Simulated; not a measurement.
C2O4, singlet: a pair in one relaxed arrangement.

in.yaml

```yaml
crystal:
  periodic: [false, false, false]
  atoms:
    - {symbol: O, position_ang: [-0.857322, -0.112978, -2.469923]}
    - {symbol: C, position_ang: [0.085436, 0.014657, -1.814166]}
    - {symbol: O, position_ang: [1.033774, 0.142899, -1.162031]}
    - {symbol: O, position_ang: [0.856579, 0.111282, 2.471264]}
    - {symbol: C, position_ang: [-0.085497, -0.014601, 1.814199]}
    - {symbol: O, position_ang: [-1.033071, -0.141358, 1.160657]}
basis:
  gaussian: {orbitals: "def2-TZVPPD.json"}
hamiltonian: {xc: hse06, dispersion: d4}
```

The basis file named in the input lies beside it (Basis Set Exchange, JSON).

Run by:

```bash
dft run in.yaml --threads 4 --pin off --events-out ev --progress --plain --max-ram 9574MiB
```

What the program printed:

```
Functional definition: HSE06
  name "HSE06"
  cite "Heyd, Scuseria & Ernzerhof, J. Chem. Phys. 118, 8207 (2003) doi:10.1063/1.1564060"
  cite "Krukau, Vydrov, Izmaylov & Scuseria, J. Chem. Phys. 125, 224106 (2006) doi:10.1063/1.2404663"
  cite "Heyd & Scuseria, J. Chem. Phys. 120, 7274 (2004) doi:10.1063/1.1668634"
  cite "Ernzerhof & Perdew, J. Chem. Phys. 109, 3313 (1998) doi:10.1063/1.476928"
  cite "Perdew, Burke & Ernzerhof, Phys. Rev. Lett. 77, 3865 (1996) doi:10.1103/PhysRevLett.77.3865"
  parent pbe
  parameter a = 0.25
  parameter omega = 0.11/bohr
  # The whole range is PBE's own exchange, as in plane waves. The composition of these papers is wPBEh.
  exchange = pbe_x - a*pbe_x_sr(omega) + a*exact_x_sr(omega)
  correlation = pbe_c
1084 factors; their error is unknown
72 factors; integrals over basis functions are off by at most 2.3e-5 eV
mean field evaluation 1: about -10249.7156 eV, gradient 6.8e1 eV
mean field evaluation 2: about -10240.1691 eV, gradient 1.0e2 eV
mean field evaluation 4: about -10256.4280 eV, gradient 3.4e0 eV
mean field evaluation 8: about -10256.4952 eV, gradient 2.9e-1 eV
mean field evaluation 16: about -10256.4952 eV, gradient 4.4e-5 eV
mean field -10256.49524240 eV, -376.9192480562 hartree, gradient 4.4e-5 eV, S^2 0.000000; 0 other end points of the search recorded, 0 dependent functions left out
reference -10256.49530778 eV, -376.9192504589 hartree; 22, 22 occupied and 212, 212 virtual orbitals, 1084 factors
Total energy: -10256.56544801 eV, -376.9218280646 hartree
```

The run took about 1.9 s on 4 CPU threads of an Arm Neoverse V1 (shared host).
